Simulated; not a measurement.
# AlHO (singlet): SPW92, PBE, revPBE over a scan of the scale of all distances, 6-31G

Aim: run AlHO (singlet) with these functionals over a scan of the scale of all distances, and hold them against the top wave-function level at the same points.

Computed with an electronic-structure code, Gaussian basis. Level: 6-31G, all electrons in the functionals.

The runs, in order: SPW92, PBE, revPBE, at 0.871; 1.000; 1.127; 1.283; 1.478; 1.768; 2.014; 2.410.

30 further runs of the same task are left out: 10 for a known fault of the program, 16 that didn't finish, 4 set aside as unsound or not needed.

## Step 1: What is computed

The geometry derives from a PBE0/def2-TZVP stationary point (not a proven minimum). All distances are scaled together.

3 atoms, charge 0, spin multiplicity 1.

Atoms are counted from 1 here; the program's logs count them from 0.

Bond lengths: Al1–O2 1.594 Å, Al1–H3 1.568 Å. Angles: O2–Al1–H3 180.0°.

No dispersion term is added.

The geometry shown and the zero of energy belong to the point 1.000. The yardstick, FCI, and other wave-function levels (R restricted, U unrestricted, valence and pair active spaces) come from earlier runs.

## Step 2: SPW92, 0.871

Input file in.yaml:

```yaml
crystal:
  periodic: [false, false, false]
  atoms:
    - {symbol: Al, position_ang: [0.000000, 0.000000, 0.007378]}
    - {symbol: O, position_ang: [0.000000, 0.000000, -1.380776]}
    - {symbol: H, position_ang: [0.000000, 0.000000, 1.373398]}
basis:
  gaussian: {orbitals: 6-31G}
hamiltonian: {xc: {name: SPW92}}
```

On the command line:

```bash
$ dft run in.yaml --threads 1 --pin off --events-out ev --progress --plain --max-ram 2393MiB
```

Log:

```text
Functional definition: SPW92
  name "SPW92"
  cite "Dirac, Proc. Camb. Phil. Soc. 26, 376 (1930) doi:10.1017/S0305004100016108"
  cite "Slater, Phys. Rev. 81, 385 (1951) doi:10.1103/PhysRev.81.385"
  cite "Perdew & Wang, Phys. Rev. B 45, 13244 (1992) doi:10.1103/PhysRevB.45.13244"
  exchange = slater_x
  correlation = pw_c
250 factors; integrals over basis functions are off by at most 1.0e-4 eV
mean field evaluation 1: about -8598.0307 eV, gradient 8.0e1 eV
mean field evaluation 2: about -8418.7258 eV, gradient 1.8e2 eV
mean field evaluation 4: about -8611.0710 eV, gradient 1.3e1 eV
mean field evaluation 8: about -8611.6824 eV, gradient 7.8e-1 eV
mean field evaluation 16: about -8611.6769 eV, gradient 5.2e-5 eV
mean field -8611.67685784 eV, -316.4732873215 hartree, gradient 5.2e-5 eV, S^2 0.000000; 0 other end points of the search recorded, 0 dependent functions left out
reference -8611.67689516 eV, -316.4732886929 hartree; 11, 11 occupied and 13, 13 virtual orbitals, 250 factors
Total energy: -8611.67689516 eV, -316.4732886929 hartree
```

It took 0.39 s on 1 thread of Arm Neoverse N1, shared host.

## Step 3: SPW92, 1.000

Input file in.yaml:

```yaml
crystal:
  periodic: [false, false, false]
  atoms:
    - {symbol: Al, position_ang: [0.000000, 0.000000, 0.008471]}
    - {symbol: O, position_ang: [0.000000, 0.000000, -1.585277]}
    - {symbol: H, position_ang: [0.000000, 0.000000, 1.576806]}
basis:
  gaussian: {orbitals: 6-31G}
hamiltonian: {xc: {name: SPW92}}
```

The command is unchanged.

Log:

```text
Functional definition: SPW92
  name "SPW92"
  cite "Dirac, Proc. Camb. Phil. Soc. 26, 376 (1930) doi:10.1017/S0305004100016108"
  cite "Slater, Phys. Rev. 81, 385 (1951) doi:10.1103/PhysRev.81.385"
  cite "Perdew & Wang, Phys. Rev. B 45, 13244 (1992) doi:10.1103/PhysRevB.45.13244"
  exchange = slater_x
  correlation = pw_c
248 factors; integrals over basis functions are off by at most 1.1e-4 eV
mean field evaluation 1: about -8601.3834 eV, gradient 7.5e1 eV
mean field evaluation 2: about -8411.5571 eV, gradient 1.8e2 eV
mean field evaluation 4: about -8613.1999 eV, gradient 1.5e1 eV
mean field evaluation 8: about -8614.2057 eV, gradient 5.1e0 eV
mean field evaluation 16: about -8614.2605 eV, gradient 2.1e-4 eV
mean field -8614.26051014 eV, -316.5682347923 hartree, gradient 3.4e-5 eV, S^2 0.000000; 0 other end points of the search recorded, 0 dependent functions left out
reference -8614.26054532 eV, -316.5682360849 hartree; 11, 11 occupied and 13, 13 virtual orbitals, 248 factors
Total energy: -8614.26054532 eV, -316.5682360849 hartree
```

Run time: 0.39 s. Hardware: 1 thread of Arm Neoverse N1, shared host.

## Step 4: SPW92, 1.127

Input file in.yaml:

```yaml
crystal:
  periodic: [false, false, false]
  atoms:
    - {symbol: Al, position_ang: [0.000000, 0.000000, 0.009547]}
    - {symbol: O, position_ang: [0.000000, 0.000000, -1.786607]}
    - {symbol: H, position_ang: [0.000000, 0.000000, 1.777060]}
basis:
  gaussian: {orbitals: 6-31G}
magnetization: {spin_polarized: true, initial_magnetization: 0}
hamiltonian: {xc: {name: SPW92}}
```

Same command.

Log:

```text
Functional definition: SPW92
  name "SPW92"
  cite "Dirac, Proc. Camb. Phil. Soc. 26, 376 (1930) doi:10.1017/S0305004100016108"
  cite "Slater, Phys. Rev. 81, 385 (1951) doi:10.1103/PhysRev.81.385"
  cite "Perdew & Wang, Phys. Rev. B 45, 13244 (1992) doi:10.1103/PhysRevB.45.13244"
  exchange = slater_x
  correlation = pw_c
245 factors; integrals over basis functions are off by at most 1.2e-4 eV
mean field evaluation 1: about -8600.4703 eV, gradient 5.3e1 eV
mean field evaluation 2: about -8394.6210 eV, gradient 1.3e2 eV
mean field evaluation 4: about -8605.2606 eV, gradient 4.1e1 eV
mean field evaluation 8: about -8608.1519 eV, gradient 2.7e1 eV
mean field -8613.95193889 eV, -316.5568950078 hartree, gradient 7.3e-5 eV, S^2 0.000000; 0 other end points of the search recorded, 0 dependent functions left out
reference -8613.95197254 eV, -316.5568962445 hartree; 11, 11 occupied and 13, 13 virtual orbitals, 245 factors
Total energy: -8613.95197254 eV, -316.5568962445 hartree
```

Wall time 0.57 s (1 thread of Arm Neoverse N1, shared host).

From the report: ⟨S²⟩ of the determinant 0.000 (pure singlet: 0.00).

From 1.000: +7.1 kcal/mol.

## Step 5: SPW92, 1.283

Input file in.yaml:

```yaml
crystal:
  periodic: [false, false, false]
  atoms:
    - {symbol: Al, position_ang: [0.000000, 0.000000, 0.010868]}
    - {symbol: O, position_ang: [0.000000, 0.000000, -2.033910]}
    - {symbol: H, position_ang: [0.000000, 0.000000, 2.023042]}
basis:
  gaussian: {orbitals: 6-31G}
magnetization: {spin_polarized: true, initial_magnetization: 0}
hamiltonian: {xc: {name: SPW92}}
```

Same command.

Log:

```text
Functional definition: SPW92
  name "SPW92"
  cite "Dirac, Proc. Camb. Phil. Soc. 26, 376 (1930) doi:10.1017/S0305004100016108"
  cite "Slater, Phys. Rev. 81, 385 (1951) doi:10.1103/PhysRev.81.385"
  cite "Perdew & Wang, Phys. Rev. B 45, 13244 (1992) doi:10.1103/PhysRevB.45.13244"
  exchange = slater_x
  correlation = pw_c
245 factors; integrals over basis functions are off by at most 1.6e-4 eV
mean field evaluation 1: about -8596.7042 eV, gradient 5.4e1 eV
mean field evaluation 2: about -8358.5188 eV, gradient 1.4e2 eV
mean field evaluation 4: about -8581.3566 eV, gradient 8.2e1 eV
mean field evaluation 8: about -8611.4440 eV, gradient 8.9e0 eV
mean field evaluation 16: about -8608.0047 eV, gradient 1.9e1 eV
mean field evaluation 32: about -8610.7919 eV, gradient 1.0e1 eV
mean field -8612.24928621 eV, -316.4943236761 hartree, gradient 1.6e-5 eV, S^2 0.000000; 5 other end points of the search recorded, 0 dependent functions left out
reference -8612.24931882 eV, -316.4943248743 hartree; 11, 11 occupied and 13, 13 virtual orbitals, 245 factors
Total energy: -8612.24931882 eV, -316.4943248743 hartree
```

It took 1.2 s on 1 thread of Arm Neoverse N1, shared host.

From the report: ⟨S²⟩ of the determinant 0.000 (pure singlet: 0.00).

From 1.000: +46.4 kcal/mol.

## Step 6: SPW92, 1.478

Input file in.yaml:

```yaml
crystal:
  periodic: [false, false, false]
  atoms:
    - {symbol: Al, position_ang: [0.000000, 0.000000, 0.012520]}
    - {symbol: O, position_ang: [0.000000, 0.000000, -2.343039]}
    - {symbol: H, position_ang: [0.000000, 0.000000, 2.330519]}
basis:
  gaussian: {orbitals: 6-31G}
magnetization: {spin_polarized: true, initial_magnetization: 0}
hamiltonian: {xc: {name: SPW92}}
```

Same command.

Log, shortened:

```text
Functional definition: SPW92
  name "SPW92"
  cite "Dirac, Proc. Camb. Phil. Soc. 26, 376 (1930) doi:10.1017/S0305004100016108"
  cite "Slater, Phys. Rev. 81, 385 (1951) doi:10.1103/PhysRev.81.385"
  cite "Perdew & Wang, Phys. Rev. B 45, 13244 (1992) doi:10.1103/PhysRevB.45.13244"
[...]
245 factors; integrals over basis functions are off by at most 2.0e-4 eV
[...]
mean field -8609.91377561 eV, -316.4084952444 hartree, gradient 8.3e-6 eV, S^2 0.351974; 18 other end points of the search recorded, 0 dependent functions left out
reference -8609.91380766 eV, -316.4084964224 hartree; 11, 11 occupied and 13, 13 virtual orbitals, 245 factors
Total energy: -8609.91380766 eV, -316.4084964224 hartree
```

It took 3.7 s on 1 thread of Arm Neoverse N1, shared host.

From the report: ⟨S²⟩ of the determinant 0.352 (pure singlet: 0.00).

From 1.000: +100.2 kcal/mol.

## Step 7: SPW92, 1.768

Input file in.yaml:

```yaml
crystal:
  periodic: [false, false, false]
  atoms:
    - {symbol: Al, position_ang: [0.000000, 0.000000, 0.014977]}
    - {symbol: O, position_ang: [0.000000, 0.000000, -2.802770]}
    - {symbol: H, position_ang: [0.000000, 0.000000, 2.787793]}
basis:
  gaussian: {orbitals: 6-31G}
magnetization: {spin_polarized: true, initial_magnetization: 0}
hamiltonian: {xc: {name: SPW92}}
```

The command is unchanged.

Log, shortened:

```text
Functional definition: SPW92
  name "SPW92"
  cite "Dirac, Proc. Camb. Phil. Soc. 26, 376 (1930) doi:10.1017/S0305004100016108"
  cite "Slater, Phys. Rev. 81, 385 (1951) doi:10.1103/PhysRev.81.385"
  cite "Perdew & Wang, Phys. Rev. B 45, 13244 (1992) doi:10.1103/PhysRevB.45.13244"
[...]
245 factors; integrals over basis functions are off by at most 2.4e-4 eV
[...]
mean field -8608.19617438 eV, -316.3453745635 hartree, gradient 2.0e-5 eV, S^2 1.050078; 22 other end points of the search recorded, 0 dependent functions left out
reference -8608.19620616 eV, -316.3453757313 hartree; 11, 11 occupied and 13, 13 virtual orbitals, 245 factors
Total energy: -8608.19620616 eV, -316.3453757313 hartree
```

Run time: 5.5 s. Hardware: 1 thread of Arm Neoverse N1, shared host.

From the report: ⟨S²⟩ of the determinant 1.050 (pure singlet: 0.00). The determinant is far from a pure spin state, so its energy mixes those of several spin states (harmless only where they are near-degenerate, as at dissociation).

From 1.000: +139.8 kcal/mol.

## Step 8: SPW92, 2.014

Input file in.yaml:

```yaml
crystal:
  periodic: [false, false, false]
  atoms:
    - {symbol: Al, position_ang: [0.000000, 0.000000, 0.017061]}
    - {symbol: O, position_ang: [0.000000, 0.000000, -3.192748]}
    - {symbol: H, position_ang: [0.000000, 0.000000, 3.175687]}
basis:
  gaussian: {orbitals: 6-31G}
magnetization: {spin_polarized: true, initial_magnetization: 0}
hamiltonian: {xc: {name: SPW92}}
```

Launched as before.

Log, shortened:

```text
Functional definition: SPW92
  name "SPW92"
  cite "Dirac, Proc. Camb. Phil. Soc. 26, 376 (1930) doi:10.1017/S0305004100016108"
  cite "Slater, Phys. Rev. 81, 385 (1951) doi:10.1103/PhysRev.81.385"
  cite "Perdew & Wang, Phys. Rev. B 45, 13244 (1992) doi:10.1103/PhysRevB.45.13244"
[...]
245 factors; integrals over basis functions are off by at most 3.6e-4 eV
[...]
mean field -8607.35662982 eV, -316.3145218702 hartree, gradient 7.4e-6 eV, S^2 1.213880; 17 other end points of the search recorded, 0 dependent functions left out
reference -8607.35666136 eV, -316.3145230291 hartree; 11, 11 occupied and 13, 13 virtual orbitals, 245 factors
Total energy: -8607.35666136 eV, -316.3145230291 hartree
```

Wall time 4 s (1 thread of Arm Neoverse N1, shared host).

From the report: ⟨S²⟩ of the determinant 1.214 (pure singlet: 0.00). The determinant is far from a pure spin state, so its energy mixes those of several spin states (harmless only where they are near-degenerate, as at dissociation).

From 1.000: +159.2 kcal/mol.

## Step 9: SPW92, 2.410

Input file in.yaml:

```yaml
crystal:
  periodic: [false, false, false]
  atoms:
    - {symbol: Al, position_ang: [0.000000, 0.000000, 0.020415]}
    - {symbol: O, position_ang: [0.000000, 0.000000, -3.820518]}
    - {symbol: H, position_ang: [0.000000, 0.000000, 3.800102]}
basis:
  gaussian: {orbitals: 6-31G}
magnetization: {spin_polarized: true, initial_magnetization: 0}
hamiltonian: {xc: {name: SPW92}}
```

The command is unchanged.

Log, shortened:

```text
Functional definition: SPW92
  name "SPW92"
  cite "Dirac, Proc. Camb. Phil. Soc. 26, 376 (1930) doi:10.1017/S0305004100016108"
  cite "Slater, Phys. Rev. 81, 385 (1951) doi:10.1103/PhysRev.81.385"
  cite "Perdew & Wang, Phys. Rev. B 45, 13244 (1992) doi:10.1103/PhysRevB.45.13244"
[...]
246 factors; integrals over basis functions are off by at most 3.1e-4 eV
[...]
mean field -8606.60605088 eV, -316.2869386026 hartree, gradient 2.6e-6 eV, S^2 1.485432; 20 other end points of the search recorded, 0 dependent functions left out
reference -8606.60608397 eV, -316.2869398187 hartree; 11, 11 occupied and 13, 13 virtual orbitals, 246 factors
Total energy: -8606.60608397 eV, -316.2869398187 hartree
```

Wall time 8.5 s (1 thread of Arm Neoverse N1, shared host).

From the report: ⟨S²⟩ of the determinant 1.485 (pure singlet: 0.00). The determinant is far from a pure spin state, so its energy mixes those of several spin states (harmless only where they are near-degenerate, as at dissociation).

From 1.000: +176.5 kcal/mol.

## Step 10: PBE, 0.871

Input file in.yaml:

```yaml
crystal:
  periodic: [false, false, false]
  atoms:
    - {symbol: Al, position_ang: [0.000000, 0.000000, 0.007378]}
    - {symbol: O, position_ang: [0.000000, 0.000000, -1.380776]}
    - {symbol: H, position_ang: [0.000000, 0.000000, 1.373398]}
basis:
  gaussian: {orbitals: 6-31G}
hamiltonian: {xc: {name: PBE}}
output: {orbitals: {seedname: orbitals}}
```

The command is unchanged.

Log:

```text
Functional definition: PBE
  name "PBE"
  cite "Perdew, Burke & Ernzerhof, Phys. Rev. Lett. 77, 3865 (1996) doi:10.1103/PhysRevLett.77.3865"
  parent pbe
  parameter kappa = 0.804
  parameter beta = 0.06672455060314922
  exchange = pbe_x(kappa = kappa, mu = beta*pi^2/3)
  correlation = pbe_c(beta = beta)
250 factors; integrals over basis functions are off by at most 1.0e-4 eV
mean field evaluation 1: about -8635.4827 eV, gradient 8.0e1 eV
mean field evaluation 2: about -8456.4628 eV, gradient 1.8e2 eV
mean field evaluation 4: about -8648.5795 eV, gradient 1.5e1 eV
mean field evaluation 8: about -8649.3009 eV, gradient 8.5e-1 eV
mean field evaluation 16: about -8649.2967 eV, gradient 5.1e-6 eV
mean field -8649.29673320 eV, -317.8557922411 hartree, gradient 1.4e-5 eV, S^2 0.000000; 0 other end points of the search recorded, 0 dependent functions left out
reference -8649.29677267 eV, -317.8557936915 hartree; 11, 11 occupied and 13, 13 virtual orbitals, 250 factors
Total energy: -8649.29677267 eV, -317.8557936915 hartree
```

Wall time 0.57 s (1 thread of Arm Neoverse N1, shared host).

## Step 11: PBE, 1.000

Input file in.yaml:

```yaml
crystal:
  periodic: [false, false, false]
  atoms:
    - {symbol: Al, position_ang: [0.000000, 0.000000, 0.008471]}
    - {symbol: O, position_ang: [0.000000, 0.000000, -1.585277]}
    - {symbol: H, position_ang: [0.000000, 0.000000, 1.576806]}
basis:
  gaussian: {orbitals: 6-31G}
hamiltonian: {xc: {name: PBE}}
output: {orbitals: {seedname: orbitals}}
```

Same command.

Log:

```text
Functional definition: PBE
  name "PBE"
  cite "Perdew, Burke & Ernzerhof, Phys. Rev. Lett. 77, 3865 (1996) doi:10.1103/PhysRevLett.77.3865"
  parent pbe
  parameter kappa = 0.804
  parameter beta = 0.06672455060314922
  exchange = pbe_x(kappa = kappa, mu = beta*pi^2/3)
  correlation = pbe_c(beta = beta)
248 factors; integrals over basis functions are off by at most 1.1e-4 eV
mean field evaluation 1: about -8638.8527 eV, gradient 7.6e1 eV
mean field evaluation 2: about -8450.8815 eV, gradient 1.7e2 eV
mean field evaluation 4: about -8651.0287 eV, gradient 1.4e1 eV
mean field evaluation 8: about -8651.9265 eV, gradient 6.8e0 eV
mean field evaluation 16: about -8652.0275 eV, gradient 3.2e-4 eV
mean field -8652.02749695 eV, -317.9561459580 hartree, gradient 4.9e-5 eV, S^2 0.000000; 0 other end points of the search recorded, 0 dependent functions left out
reference -8652.02753411 eV, -317.9561473236 hartree; 11, 11 occupied and 13, 13 virtual orbitals, 248 factors
Total energy: -8652.02753411 eV, -317.9561473236 hartree
```

It took 0.57 s on 1 thread of Arm Neoverse N1, shared host.

## Step 12: PBE, 1.127

Input file in.yaml:

```yaml
crystal:
  periodic: [false, false, false]
  atoms:
    - {symbol: Al, position_ang: [0.000000, 0.000000, 0.009547]}
    - {symbol: O, position_ang: [0.000000, 0.000000, -1.786607]}
    - {symbol: H, position_ang: [0.000000, 0.000000, 1.777060]}
basis:
  gaussian: {orbitals: 6-31G}
magnetization: {spin_polarized: true, initial_magnetization: 0}
hamiltonian: {xc: {name: PBE}}
output: {orbitals: {seedname: orbitals}}
```

Launched as before.

Log:

```text
Functional definition: PBE
  name "PBE"
  cite "Perdew, Burke & Ernzerhof, Phys. Rev. Lett. 77, 3865 (1996) doi:10.1103/PhysRevLett.77.3865"
  parent pbe
  parameter kappa = 0.804
  parameter beta = 0.06672455060314922
  exchange = pbe_x(kappa = kappa, mu = beta*pi^2/3)
  correlation = pbe_c(beta = beta)
245 factors; integrals over basis functions are off by at most 1.2e-4 eV
mean field evaluation 1: about -8637.9672 eV, gradient 5.3e1 eV
mean field evaluation 2: about -8435.0504 eV, gradient 1.3e2 eV
mean field evaluation 4: about -8643.9444 eV, gradient 3.8e1 eV
mean field evaluation 8: about -8644.9081 eV, gradient 3.0e1 eV
mean field evaluation 16: about -8651.8226 eV, gradient 1.6e-5 eV
mean field -8651.82259462 eV, -317.9486159364 hartree, gradient 1.6e-5 eV, S^2 0.000000; 0 other end points of the search recorded, 0 dependent functions left out
reference -8651.82263021 eV, -317.9486172443 hartree; 11, 11 occupied and 13, 13 virtual orbitals, 245 factors
Total energy: -8651.82263021 eV, -317.9486172443 hartree
```

Run time: 1.1 s. Hardware: 1 thread of Arm Neoverse N1, shared host.

From the report: ⟨S²⟩ of the determinant 0.000 (pure singlet: 0.00).

From 1.000: +4.7 kcal/mol.

## Step 13: PBE, 1.283

Input file in.yaml:

```yaml
crystal:
  periodic: [false, false, false]
  atoms:
    - {symbol: Al, position_ang: [0.000000, 0.000000, 0.010868]}
    - {symbol: O, position_ang: [0.000000, 0.000000, -2.033910]}
    - {symbol: H, position_ang: [0.000000, 0.000000, 2.023042]}
basis:
  gaussian: {orbitals: 6-31G}
magnetization: {spin_polarized: true, initial_magnetization: 0}
hamiltonian: {xc: {name: PBE}}
output: {orbitals: {seedname: orbitals}}
```

Same command.

Log:

```text
Functional definition: PBE
  name "PBE"
  cite "Perdew, Burke & Ernzerhof, Phys. Rev. Lett. 77, 3865 (1996) doi:10.1103/PhysRevLett.77.3865"
  parent pbe
  parameter kappa = 0.804
  parameter beta = 0.06672455060314922
  exchange = pbe_x(kappa = kappa, mu = beta*pi^2/3)
  correlation = pbe_c(beta = beta)
245 factors; integrals over basis functions are off by at most 1.6e-4 eV
mean field evaluation 1: about -8634.2881 eV, gradient 5.5e1 eV
mean field evaluation 2: about -8400.6280 eV, gradient 1.4e2 eV
mean field evaluation 4: about -8612.1311 eV, gradient 8.9e1 eV
mean field evaluation 8: about -8648.8349 eV, gradient 9.9e0 eV
mean field evaluation 16: about -8650.2220 eV, gradient 1.3e-5 eV
mean field evaluation 32: about -8648.9692 eV, gradient 9.9e0 eV
mean field -8650.22198300 eV, -317.8897945443 hartree, gradient 1.3e-5 eV, S^2 0.000000; 5 other end points of the search recorded, 0 dependent functions left out
reference -8650.22201755 eV, -317.8897958139 hartree; 11, 11 occupied and 13, 13 virtual orbitals, 245 factors
Total energy: -8650.22201755 eV, -317.8897958139 hartree
```

Wall time 2.1 s (1 thread of Arm Neoverse N1, shared host).

From the report: ⟨S²⟩ of the determinant 0.000 (pure singlet: 0.00).

From 1.000: +41.6 kcal/mol.

## Step 14: PBE, 1.478

Input file in.yaml:

```yaml
crystal:
  periodic: [false, false, false]
  atoms:
    - {symbol: Al, position_ang: [0.000000, 0.000000, 0.012520]}
    - {symbol: O, position_ang: [0.000000, 0.000000, -2.343039]}
    - {symbol: H, position_ang: [0.000000, 0.000000, 2.330519]}
basis:
  gaussian: {orbitals: 6-31G}
magnetization: {spin_polarized: true, initial_magnetization: 0}
hamiltonian: {xc: {name: PBE}}
output: {orbitals: {seedname: orbitals}}
```

The command is unchanged.

Log, shortened:

```text
Functional definition: PBE
  name "PBE"
  cite "Perdew, Burke & Ernzerhof, Phys. Rev. Lett. 77, 3865 (1996) doi:10.1103/PhysRevLett.77.3865"
  parent pbe
[...]
245 factors; integrals over basis functions are off by at most 2.0e-4 eV
[...]
mean field -8648.07731275 eV, -317.8109793663 hartree, gradient 1.3e-6 eV, S^2 0.573802; 20 other end points of the search recorded, 0 dependent functions left out
reference -8648.07734741 eV, -317.8109806399 hartree; 11, 11 occupied and 13, 13 virtual orbitals, 245 factors
Total energy: -8648.07734741 eV, -317.8109806399 hartree
```

Run time: 7.5 s. Hardware: 1 thread of Arm Neoverse N1, shared host.

From the report: ⟨S²⟩ of the determinant 0.574 (pure singlet: 0.00). The determinant is far from a pure spin state, so its energy mixes those of several spin states (harmless only where they are near-degenerate, as at dissociation).

From 1.000: +91.1 kcal/mol.

## Step 15: PBE, 1.768

Input file in.yaml:

```yaml
crystal:
  periodic: [false, false, false]
  atoms:
    - {symbol: Al, position_ang: [0.000000, 0.000000, 0.014977]}
    - {symbol: O, position_ang: [0.000000, 0.000000, -2.802770]}
    - {symbol: H, position_ang: [0.000000, 0.000000, 2.787793]}
basis:
  gaussian: {orbitals: 6-31G}
magnetization: {spin_polarized: true, initial_magnetization: 0}
hamiltonian: {xc: {name: PBE}}
output: {orbitals: {seedname: orbitals}}
```

The command is unchanged.

Log, shortened:

```text
Functional definition: PBE
  name "PBE"
  cite "Perdew, Burke & Ernzerhof, Phys. Rev. Lett. 77, 3865 (1996) doi:10.1103/PhysRevLett.77.3865"
  parent pbe
[...]
245 factors; integrals over basis functions are off by at most 2.4e-4 eV
[...]
mean field -8646.67207313 eV, -317.7593377626 hartree, gradient 2.6e-6 eV, S^2 1.047580; 22 other end points of the search recorded, 0 dependent functions left out
reference -8646.67210745 eV, -317.7593390239 hartree; 11, 11 occupied and 13, 13 virtual orbitals, 245 factors
Total energy: -8646.67210745 eV, -317.7593390239 hartree
```

It took 11 s on 1 thread of Arm Neoverse N1, shared host.

From the report: ⟨S²⟩ of the determinant 1.048 (pure singlet: 0.00). The determinant is far from a pure spin state, so its energy mixes those of several spin states (harmless only where they are near-degenerate, as at dissociation).

From 1.000: +123.5 kcal/mol.

(Continued in part 2 of 2.)
